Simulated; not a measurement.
# HfS$_{2}$: computed property card

HfS$_{2}$:
```
HfS2
1.0
    3.64782     0.00000     0.00000
   -1.82391     3.15910     0.00000
    0.00000     0.00000     6.12954
Hf S
1 2
Direct
  0.00000   0.00000   0.00000
  0.66667   0.33333   0.76628
  0.33333   0.66667   0.23372
```

Space group P-3m1 (No. 164), CdI2 type; conventional cell a = 3.6478 Å, b = 3.6478 Å, c = 6.1295 Å, α = 90.00°, β = 90.00°, γ = 120.00°.

Method: r²SCAN (plane waves, PAW). Structure relaxed to zero pressure with the same functional. Other levels are named where they apply.

Cell and energy:

```yaml
volume_per_atom: 23.55 Å³
density: 5.70 g/cm³
Formation energy from the elements (no fitted shifts): -1.81 eV/atom
```

Electronic structure:

```yaml
band_gap: 1.55 eV (indirect)
valence_band_maximum: on the K–Γ line, 78 % of the way from K
conduction_band_minimum: at L (3 equivalent valleys)
smallest_direct_gap_on_the_standard_path: 2.34 eV
```

Measured values beside these (the calculation is for a static lattice, so differences also hold thermal and zero-point effects unless the basis says static lattice):

| quantity | measured | r²SCAN | basis and source |
|---|---|---|---|
| gap (eV) | 1.80 | 1.55 (no spin–orbit coupling) | fundamental, indirect; temperature not stated; as given in Miłosz Rybak, Tomasz Woźniak, Magdalena Birowska et al., Nanomaterials (2022), arXiv:2210.12074 |
| a (Å) | 3.635 | 3.648 | temperature not stated; as given in Torbjörn Björkman, The Journal of Chemical Physics (2014), arXiv:1406.2436 |
| c (Å) | 5.830 | 6.130 | temperature not stated; as given in Torbjörn Björkman, The Journal of Chemical Physics (2014), arXiv:1406.2436 |

The r²SCAN relaxation kept the symmetry of its start. No spin polarisation was allowed. A crystal of weakly bound layers computed without a dispersion correction: the cell and the soft elastic constants depend strongly on that. The references are the lowest solids computed at this level, not always the standard phases. Scalar-relativistic: spin–orbit coupling is off unless named, which matters more the heavier the elements.

Potentials: the later of the program's two PAW sets.
